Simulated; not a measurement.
# H₂F (doublet): correlated methods under varied settings at distance H1–H2 along a hydrogen transfer = 0.964 Å

What do other methods and options give for H₂F (doublet) at this geometry, and how long do they take?

Method: the settings change from run to run; program: unnamed code, Gaussian basis.

3 further runs of the same task are left out: 3 that didn't finish.

## 1. What is computed

The geometry derives from fragments relaxed apart (PBE0/def2-TZVP) and kept rigid, so it is no stationary point. A hydrogen atom is moved between rigid fragments.

3 atoms, charge 0, spin multiplicity 2.

Atoms are counted from 1 here; the program's logs count them from 0.

Bond lengths: H2–F3 0.937 Å.

## 2. BCCD on ROHF/6-31G

File in.yaml:

```yaml
crystal:
  periodic: [false, false, false]
  atoms:
    - {symbol: H, position_ang: [0.000000, 0.000000, -0.955000]}
    - {symbol: H, position_ang: [0.000000, 0.000000, 0.009000]}
    - {symbol: F, position_ang: [0.000000, 0.000000, 0.946000]}
basis:
  gaussian: {orbitals: 6-31G}
magnetization: {spin_polarized: false, initial_magnetization: 1}
correlation: {method: bccd, electrons: all, diis_vectors: 2}
accuracy: high
```

Launch:

```
> dft run in.yaml --threads 1 --pin off --events-out ev --progress --plain --max-ram 2393MiB
```

What it wrote:

```text
Functional definition: HF
  name "HF"
  cite "Fock, Z. Phys. 61, 126 (1930) doi:10.1007/BF01340294"
  parent pbe
  exchange = exact_x
  correlation = 0
220 factors; integrals over basis functions are off by at most 7.5e-9 eV
mean field evaluation 1: about -2731.9056 eV, gradient 2.2e1 eV
mean field evaluation 2: about -2731.9079 eV, gradient 2.2e1 eV
mean field evaluation 4: about -2733.1422 eV, gradient 1.7e0 eV
mean field evaluation 8: about -2733.1720 eV, gradient 1.5e-4 eV
mean field evaluation 16: about -2731.9056 eV, gradient 2.2e1 eV
mean field -2733.17201237 eV, -100.4422188440 hartree, gradient 3.1e-8 eV, S^2 0.750000; 0 other end points of the search recorded, 0 dependent functions left out
mean field evaluation 32: about -2733.2784 eV, gradient 8.0e-5 eV
reference -2733.17201237 eV, -100.4422188440 hartree; 6, 5 occupied and 7, 8 virtual orbitals, 220 factors
second order -3.61329433 eV of doubles, -0.05009456 eV of singles
cycle   1  -3.65104773 eV  change    1.4e-2 eV  update   3.8e-2
cycle   2  -3.73431680 eV  change   -8.3e-2 eV  update   1.5e-2
cycle   3  -3.75970875 eV  change   -2.5e-2 eV  update   9.2e-3
cycle   4  -3.75831625 eV  change    1.4e-3 eV  update   3.6e-3
cycle   5  -3.75468134 eV  change    3.6e-3 eV  update   1.5e-3
cycle   6  -3.75377378 eV  change    9.1e-4 eV  update   3.5e-4
cycle   7  -3.75321263 eV  change    5.6e-4 eV  update   1.3e-4
cycle   8  -3.75310161 eV  change    1.1e-4 eV  update   5.6e-5
cycle   9  -3.75307542 eV  change    2.6e-5 eV  update   2.6e-5
cycle  10  -3.75307535 eV  change    6.1e-8 eV  update   1.3e-5
cycle  11  -3.75307491 eV  change    4.5e-7 eV  update   3.0e-6
cycle  12  -3.75307738 eV  change   -2.5e-6 eV  update   1.6e-6
cycle  13  -3.75307796 eV  change   -5.9e-7 eV  update   5.2e-7
cycle  14  -3.75307819 eV  change   -2.2e-7 eV  update   1.7e-7
cycle  15  -3.75307811 eV  change    7.9e-8 eV  update   4.9e-8
cycle  16  -3.75307813 eV  change   -2.0e-8 eV  update   1.5e-8
cycle  17  -3.75307780 eV  change    3.3e-7 eV  update   3.0e-8
cycle  18  -3.75307780 eV  change    2.7e-9 eV  update   9.2e-9
cycle  19  -3.75307779 eV  change    1.1e-8 eV  update   4.0e-9
cycle  20  -3.75307779 eV  change  -1.4e-10 eV  update   1.6e-9
cycle  21  -3.75307779 eV  change  -1.7e-10 eV  update  8.2e-10
cycle  22  -3.75307779 eV  change  -4.9e-10 eV  update  3.0e-10
Total energy: -2736.92509016 eV, -100.5801419088 hartree
```

Wall time 0.24 s (1 thread of Intel Xeon 6975P-C, shared host).

From the report: correlation -3.7531 eV; largest double amplitude 0.05.

## 3. MP2 on UHF/6-31G

File in.yaml:

```yaml
crystal:
  periodic: [false, false, false]
  atoms:
    - {symbol: H, position_ang: [0.000000, 0.000000, -0.955000]}
    - {symbol: H, position_ang: [0.000000, 0.000000, 0.009000]}
    - {symbol: F, position_ang: [0.000000, 0.000000, 0.946000]}
basis:
  gaussian: {orbitals: 6-31G, fitting: {mean_field: def2-universal-jkfit}}
magnetization: {spin_polarized: true, initial_magnetization: 1}
correlation: {method: mp2, electrons: outside_noble_gas}
output: {forces: true}
```

Same command.

What it wrote:

```text
Functional definition: HF
  name "HF"
  cite "Fock, Z. Phys. 61, 126 (1930) doi:10.1007/BF01340294"
  parent pbe
  exchange = exact_x
  correlation = 0
113 factors; integrals over basis functions are off by at most 6.8e-2 eV
mean field evaluation 1: about -2731.9770 eV, gradient 1.6e1 eV
mean field evaluation 2: about -2733.0141 eV, gradient 8.7e0 eV
mean field evaluation 4: about -2733.2766 eV, gradient 3.5e-1 eV
mean field evaluation 8: about -2733.2782 eV, gradient 8.2e-7 eV
mean field -2733.27821309 eV, -100.4461216485 hartree, gradient 8.2e-7 eV, S^2 0.760712; 0 other end points of the search recorded, 0 dependent functions left out
1 core orbitals not correlated: weight in the atoms' cores, before any rotation towards them, 1.000 or more for the frozen orbitals, at most 0.000 for the correlated occupied ones
reference -2733.27821309 eV, -100.4461216485 hartree; 5, 4 occupied and 7, 8 virtual orbitals, 113 factors
second order -3.51433757 eV of doubles, -0.00000000 eV of singles
the calculation of the forces begins
Total energy: -2736.79255066 eV, -100.5752711722 hartree
Atom 0 at     0.000000     0.000000    -0.955000 Å, force     0.000000    -0.000000    -2.924053 eV/Å
Atom 1 at     0.000000     0.000000     0.009000 Å, force    -0.000000    -0.000000    -0.137920 eV/Å
Atom 2 at     0.000000     0.000000     0.946000 Å, force     0.000000     0.000000     3.061973 eV/Å
Dipole moment:    -0.000000    -0.000000    -0.453355 e Å
```

Run time: 0.06 s. Hardware: 1 thread of Intel Xeon 6975P-C, shared host.

From the report: ⟨S²⟩ of the determinant 0.761 (pure doublet: 0.75).

## 4. CCSD on ROHF/6-31G

File in.yaml:

```yaml
crystal:
  periodic: [false, false, false]
  atoms:
    - {symbol: H, position_ang: [0.000000, 0.000000, -0.955000]}
    - {symbol: H, position_ang: [0.000000, 0.000000, 0.009000]}
    - {symbol: F, position_ang: [0.000000, 0.000000, 0.946000]}
basis:
  gaussian: {orbitals: 6-31G}
magnetization: {spin_polarized: false, initial_magnetization: 1}
correlation: {method: ccsd, electrons: outside_noble_gas}
scf: {omitted_lower_state_checks: [cluster_reference]}
output: {forces: true}
```

Same command.

What it wrote:

```text
Functional definition: HF
  name "HF"
  cite "Fock, Z. Phys. 61, 126 (1930) doi:10.1007/BF01340294"
  parent pbe
  exchange = exact_x
  correlation = 0
these checks for a lower state are left out or cut short: cluster_reference
139 factors; integrals over basis functions are off by at most 6.5e-4 eV
mean field evaluation 1: about -2731.9056 eV, gradient 2.2e1 eV
mean field evaluation 2: about -2731.9078 eV, gradient 2.2e1 eV
mean field evaluation 4: about -2733.1421 eV, gradient 1.7e0 eV
mean field evaluation 8: about -2733.1720 eV, gradient 1.5e-4 eV
mean field -2733.17194979 eV, -100.4422165444 hartree, gradient 2.3e-6 eV, S^2 0.750000; 0 other end points of the search recorded, 0 dependent functions left out
1 core orbitals not correlated: weight in the atoms' cores, before any rotation towards them, 1.000 or more for the frozen orbitals, at most 0.000 for the correlated occupied ones
reference -2733.17194979 eV, -100.4422165444 hartree; 5, 4 occupied and 7, 8 virtual orbitals, 139 factors
second order -3.58515653 eV of doubles, -0.05008779 eV of singles
cycle   1  -3.61681786 eV  change    2.0e-2 eV  update   3.8e-2
cycle   2  -3.70971431 eV  change   -9.3e-2 eV  update   1.4e-2
cycle   3  -3.73574922 eV  change   -2.6e-2 eV  update   7.9e-3
cycle   4  -3.73334243 eV  change    2.4e-3 eV  update   2.9e-3
cycle   5  -3.73288218 eV  change    4.6e-4 eV  update   7.4e-4
cycle   6  -3.73287200 eV  change    1.0e-5 eV  update   1.5e-4
cycle   7  -3.73286181 eV  change    1.0e-5 eV  update   3.6e-5
cycle   8  -3.73287231 eV  change   -1.1e-5 eV  update   1.3e-5
cycle   9  -3.73287754 eV  change   -5.2e-6 eV  update   3.6e-6
the calculation of the forces begins
mean field evaluation 16: about -2733.1719 eV, gradient 2.3e-6 eV
Total energy: -2736.90482733 eV, -100.5793972638 hartree
Atom 0 at     0.000000     0.000000    -0.955000 Å, force    -0.000000     0.000000    -2.775019 eV/Å
Atom 1 at     0.000000     0.000000     0.009000 Å, force    -0.000000    -0.000000    -0.638229 eV/Å
Atom 2 at     0.000000     0.000000     0.946000 Å, force     0.000000     0.000000     3.413247 eV/Å
Dipole moment:     0.000000     0.000000    -0.435235 e Å
Checks for a lower state left out: cluster_reference
```

It took 0.12 s on 1 thread of Intel Xeon 6975P-C, shared host.

From the report: correlation -3.7329 eV; T1 0.017; largest double amplitude 0.05.

## 5. BCCD(T) on ROHF/6-31G

Changes to in.yaml since step 4:

```diff
@@ -9,4 +9,3 @@
 magnetization: {spin_polarized: false, initial_magnetization: 1}
-correlation: {method: ccsd, electrons: outside_noble_gas}
-scf: {omitted_lower_state_checks: [cluster_reference]}
+correlation: {method: bccd_t, electrons: valence}
 output: {forces: true}
```

Same command.

What it wrote:

```text
Functional definition: HF
  name "HF"
  cite "Fock, Z. Phys. 61, 126 (1930) doi:10.1007/BF01340294"
  parent pbe
  exchange = exact_x
  correlation = 0
139 factors; integrals over basis functions are off by at most 6.5e-4 eV
mean field evaluation 1: about -2731.9056 eV, gradient 2.2e1 eV
mean field evaluation 2: about -2731.9078 eV, gradient 2.2e1 eV
mean field evaluation 4: about -2733.1421 eV, gradient 1.7e0 eV
mean field evaluation 8: about -2733.1720 eV, gradient 1.5e-4 eV
mean field evaluation 16: about -2733.1379 eV, gradient 1.7e0 eV
mean field -2733.17194979 eV, -100.4422165444 hartree, gradient 2.3e-6 eV, S^2 0.750000; 0 other end points of the search recorded, 0 dependent functions left out
1 core orbitals not correlated: weight in the atoms' cores, before any rotation towards them, 1.000 or more for the frozen orbitals, at most 0.000 for the correlated occupied ones
reference -2733.17194979 eV, -100.4422165444 hartree; 5, 4 occupied and 7, 8 virtual orbitals, 139 factors
second order -3.58515653 eV of doubles, -0.05008779 eV of singles
cycle   1  -3.62730464 eV  change    9.8e-3 eV  update   3.8e-2
cycle   2  -3.71005666 eV  change   -8.3e-2 eV  update   1.5e-2
cycle   3  -3.73535104 eV  change   -2.5e-2 eV  update   9.1e-3
cycle   4  -3.73091177 eV  change    4.4e-3 eV  update   3.6e-3
cycle   5  -3.72896078 eV  change    2.0e-3 eV  update   1.0e-3
cycle   6  -3.72878300 eV  change    1.8e-4 eV  update   2.0e-4
cycle   7  -3.72875659 eV  change    2.6e-5 eV  update   3.6e-5
cycle   8  -3.72876202 eV  change   -5.4e-6 eV  update   9.9e-6
cycle   9  -3.72876487 eV  change   -2.9e-6 eV  update   2.8e-6
perturbative correction -0.02748692 eV, -0.0010101256 hartree
the calculation of the forces begins
mean field evaluation 32: about -2733.1679 eV, gradient 8.9e-2 eV
Total energy: -2736.92820158 eV, -100.5802562516 hartree
Atom 0 at     0.000000     0.000000    -0.955000 Å, force    -0.000000    -0.000000    -2.757881 eV/Å
Atom 1 at     0.000000     0.000000     0.009000 Å, force    -0.000000    -0.000000    -0.713144 eV/Å
Atom 2 at     0.000000     0.000000     0.946000 Å, force    -0.000000    -0.000000     3.471025 eV/Å
Dipole moment:     0.000000    -0.000000    -0.432927 e Å
```

Run time: 0.21 s. Hardware: 1 thread of Intel Xeon 6975P-C, shared host.

From the report: correlation -3.7563 eV; largest double amplitude 0.05.

## 6. MP2 on ROHF/6-31G

Changes to in.yaml since step 5:

```diff
@@ -9,3 +9,2 @@
 magnetization: {spin_polarized: false, initial_magnetization: 1}
-correlation: {method: bccd_t, electrons: valence}
-output: {forces: true}
+correlation: {method: mp2, electrons: all}
```

Same command.

What it wrote:

```text
Functional definition: HF
  name "HF"
  cite "Fock, Z. Phys. 61, 126 (1930) doi:10.1007/BF01340294"
  parent pbe
  exchange = exact_x
  correlation = 0
139 factors; integrals over basis functions are off by at most 6.5e-4 eV
mean field evaluation 1: about -2731.9056 eV, gradient 2.2e1 eV
mean field evaluation 2: about -2731.9078 eV, gradient 2.2e1 eV
mean field evaluation 4: about -2733.1421 eV, gradient 1.7e0 eV
mean field evaluation 8: about -2733.1720 eV, gradient 1.5e-4 eV
mean field -2733.17194979 eV, -100.4422165444 hartree, gradient 2.3e-6 eV, S^2 0.750000; 0 other end points of the search recorded, 0 dependent functions left out
mean field evaluation 16: about -2731.9775 eV, gradient 1.6e1 eV
reference -2733.17194979 eV, -100.4422165444 hartree; 6, 5 occupied and 7, 8 virtual orbitals, 139 factors
second order -3.61322166 eV of doubles, -0.05009492 eV of singles
Total energy: -2736.83526638 eV, -100.5768409457 hartree
```

It took 0.06 s on 1 thread of Intel Xeon 6975P-C, shared host.

## 7. MP2 on UHF/def2-TZVP

Changes to in.yaml since step 6:

```diff
@@ -7,4 +7,4 @@
 basis:
-  gaussian: {orbitals: 6-31G}
-magnetization: {spin_polarized: false, initial_magnetization: 1}
+  gaussian: {orbitals: def2-TZVP}
+magnetization: {spin_polarized: true, initial_magnetization: 1}
 correlation: {method: mp2, electrons: all}
```

Launched as before.

What it wrote:

```text
Functional definition: HF
  name "HF"
  cite "Fock, Z. Phys. 61, 126 (1930) doi:10.1007/BF01340294"
  parent pbe
  exchange = exact_x
  correlation = 0
307 factors; integrals over basis functions are off by at most 1.8e-3 eV
mean field evaluation 1: about -2734.0695 eV, gradient 1.7e1 eV
mean field evaluation 2: about -2734.0707 eV, gradient 1.7e1 eV
mean field evaluation 4: about -2735.4436 eV, gradient 2.1e0 eV
mean field evaluation 8: about -2735.4946 eV, gradient 2.0e-3 eV
mean field -2735.49460011 eV, -100.5275723690 hartree, gradient 3.2e-6 eV, S^2 0.758282; 0 other end points of the search recorded, 0 dependent functions left out
reference -2735.49460011 eV, -100.5275723690 hartree; 6, 5 occupied and 37, 38 virtual orbitals, 307 factors
second order -7.96069573 eV of doubles, -0.00000000 eV of singles
Total energy: -2743.45529584 eV, -100.8201225413 hartree
```

Run time: 0.12 s. Hardware: 1 thread of Intel Xeon 6975P-C, shared host.

From the report: ⟨S²⟩ of the determinant 0.758 (pure doublet: 0.75).

## 8. CASCI(5,4)/6-31G

File in.yaml:

```yaml
crystal:
  periodic: [false, false, false]
  atoms:
    - {symbol: H, position_ang: [0.000000, 0.000000, -0.955000]}
    - {symbol: H, position_ang: [0.000000, 0.000000, 0.009000]}
    - {symbol: F, position_ang: [0.000000, 0.000000, 0.946000]}
basis:
  gaussian: {orbitals: 6-31G}
magnetization: {spin_polarized: false, initial_magnetization: 1}
correlation: {active_space: {window: {electrons: 5, orbitals: 4}, fixed_orbitals: true}}
accuracy: high
output: {forces: true}
```

Same command.

What it wrote:

```text
Functional definition: HF
  name "HF"
  cite "Fock, Z. Phys. 61, 126 (1930) doi:10.1007/BF01340294"
  parent pbe
  exchange = exact_x
  correlation = 0
220 factors; integrals over basis functions are off by at most 7.5e-9 eV
mean field evaluation 1: about -2731.9056 eV, gradient 2.2e1 eV
mean field evaluation 2: about -2731.9079 eV, gradient 2.2e1 eV
mean field evaluation 4: about -2733.1422 eV, gradient 1.7e0 eV
mean field evaluation 8: about -2733.1720 eV, gradient 1.5e-4 eV
mean field evaluation 16: about -2733.1720 eV, gradient 3.1e-8 eV
mean field -2733.17201237 eV, -100.4422188440 hartree, gradient 3.1e-8 eV, S^2 0.750000; 0 other end points of the search recorded, 0 dependent functions left out
reference -2733.17201237 eV, -100.4422188440 hartree; 6, 5 occupied and 7, 8 virtual orbitals, 220 factors
state -2733.17816037 eV, -100.4424447789 hartree
the calculation of the forces begins
Total energy: -2733.17816037 eV, -100.4424447789 hartree
Atom 0 at     0.000000     0.000000    -0.955000 Å, force     0.000000    -0.000000    -3.295018 eV/Å
Atom 1 at     0.000000     0.000000     0.009000 Å, force    -0.000000    -0.000000     1.726808 eV/Å
Atom 2 at     0.000000     0.000000     0.946000 Å, force     0.000000    -0.000000     1.568210 eV/Å
Dipole moment:    -0.000000    -0.000000    -0.492247 e Å
```

Run time: 0.09 s. Hardware: 1 thread of Intel Xeon 6975P-C, shared host.

From the report: 6 determinants; active occupations 2.00, 2.00, 1.00, 0.00.

## 9. BCCD(T)/6-31G

File in.yaml:

```yaml
crystal:
  periodic: [false, false, false]
  atoms:
    - {symbol: H, position_ang: [0.000000, 0.000000, -0.955000]}
    - {symbol: H, position_ang: [0.000000, 0.000000, 0.009000]}
    - {symbol: F, position_ang: [0.000000, 0.000000, 0.946000]}
basis:
  gaussian: {orbitals: 6-31G}
magnetization: {spin_polarized: true, initial_magnetization: 1}
hamiltonian: {xc: {name: B3LYP}}
correlation: {method: bccd_t, electrons: outside_noble_gas}
output: {forces: true}
```

Launched as before.

What it wrote:

```text
Functional definition: B3LYP
  name "B3LYP"
  cite "Stephens, Devlin, Chabalowski & Frisch, J. Phys. Chem. 98, 11623 (1994) doi:10.1021/j100096a001"
  cite "Becke, Phys. Rev. A 38, 3098 (1988) doi:10.1103/PhysRevA.38.3098"
  cite "Lee, Yang & Parr, Phys. Rev. B 37, 785 (1988) doi:10.1103/PhysRevB.37.785"
  cite "Vosko, Wilk & Nusair, Can. J. Phys. 58, 1200 (1980) doi:10.1139/p80-159"
  parameter a0 = 0.2
  parameter ax = 0.72
  parameter ac = 0.81
  exchange = (1 - a0 - ax)*slater_x + ax*b88_x + a0*exact_x
  correlation = (1 - ac)*vwn_rpa_c + ac*lyp_c
139 factors; integrals over basis functions are off by at most 6.5e-4 eV
mean field evaluation 1: about -2743.9670 eV, gradient 2.0e1 eV
mean field evaluation 2: about -2743.9639 eV, gradient 2.0e1 eV
mean field evaluation 4: about -2745.2793 eV, gradient 5.6e-1 eV
mean field evaluation 8: about -2745.2801 eV, gradient 1.9e-3 eV
mean field evaluation 16: about -2745.2801 eV, gradient 8.4e-6 eV
mean field -2745.28006010 eV, -100.8871813910 hartree, gradient 8.4e-6 eV, S^2 0.753143; 0 other end points of the search recorded, 0 dependent functions left out
1 core orbitals not correlated: weight in the atoms' cores, before any rotation towards them, 1.000 or more for the frozen orbitals, at most 0.000 for the correlated occupied ones
reference -2733.09663544 eV, -100.4394487931 hartree; 5, 4 occupied and 7, 8 virtual orbitals, 139 factors
second order -3.62899637 eV of doubles, -0.11638281 eV of singles
cycle   1  -3.69571725 eV  change    5.0e-2 eV  update   3.3e-2
cycle   2  -3.77212956 eV  change   -7.6e-2 eV  update   1.4e-2
cycle   3  -3.79716505 eV  change   -2.5e-2 eV  update   6.0e-3
cycle   4  -3.79664834 eV  change    5.2e-4 eV  update   2.0e-3
cycle   5  -3.79530393 eV  change    1.3e-3 eV  update   7.6e-4
cycle   6  -3.79493395 eV  change    3.7e-4 eV  update   2.3e-4
cycle   7  -3.79485285 eV  change    8.1e-5 eV  update   8.5e-5
cycle   8  -3.79483846 eV  change    1.4e-5 eV  update   2.5e-5
cycle   9  -3.79483668 eV  change    1.8e-6 eV  update   4.4e-6
cycle  10  -3.79483614 eV  change    5.3e-7 eV  update   9.7e-7
perturbative correction -0.02750077 eV, -0.0010106348 hartree
the calculation of the forces begins
Total energy: -2736.91897236 eV, -100.5799170840 hartree
Atom 0 at     0.000000     0.000000    -0.955000 Å, force    -0.000000    -0.000000    -2.758122 eV/Å
Atom 1 at     0.000000     0.000000     0.009000 Å, force     0.000000    -0.000000    -0.713559 eV/Å
Atom 2 at     0.000000     0.000000     0.946000 Å, force     0.000000     0.000000     3.471682 eV/Å
Dipole moment:     0.000000    -0.000000    -0.432922 e Å
```

Wall time 0.39 s (1 thread of Intel Xeon 6975P-C, shared host).

From the report: ⟨S²⟩ of the determinant 0.753 (pure doublet: 0.75); correlation -3.8223 eV; largest double amplitude 0.05.

## 10. The runs in one table

Where basis and cores are those of an earlier FCI/6-31G run (-2736.9403 eV), and the state is the same kind, the miss against it is given.

| level | correlated | functions | energy (eV) | from FCI (meV) | time |
| --- | --- | --- | --- | --- | --- |
| BCCD on ROHF/6-31G | all | 13 | -2736.9251 |  | 0.24 s |
| MP2 on UHF/6-31G | outside noble gas | 13 | -2736.7926 | 147.8 | 0.06 s |
| CCSD on ROHF/6-31G | outside noble gas | 13 | -2736.9048 | 35.5 | 0.12 s |
| BCCD(T) on ROHF/6-31G | valence | 13 | -2736.9282 | 12.1 | 0.21 s |
| MP2 on ROHF/6-31G | all | 13 | -2736.8353 |  | 0.06 s |
| MP2 on UHF/def2-TZVP | all | 43 | -2743.4553 |  | 0.12 s |
| CASCI(5,4)/6-31G |  | 13 | -2733.1782 | 3762.2 | 0.09 s |
| BCCD(T)/6-31G (on B3LYP orbitals) | outside noble gas | 13 | -2736.9190 | 21.4 | 0.39 s |

## 11. What came out

| quantity | value |
| --- | --- |
| runs | 8 |
| quickest | MP2 on UHF/6-31G, 0.06 s |
| slowest | BCCD(T)/6-31G (on B3LYP orbitals), 0.39 s |

**Reading.** Total energies in different bases, with other cores or another treatment of relativity can't be set against each other. BCCD(T)/6-31G (on B3LYP orbitals) took 7 times as long as MP2 on UHF/6-31G; the jobs differ in more than the method. Among the correlated runs with a miss given, it spans +12 to +148 meV. Hartree-Fock, CASSCF and CASCI lack dynamic correlation by design. Cores frozen from Kohn-Sham orbitals shift the total energy.
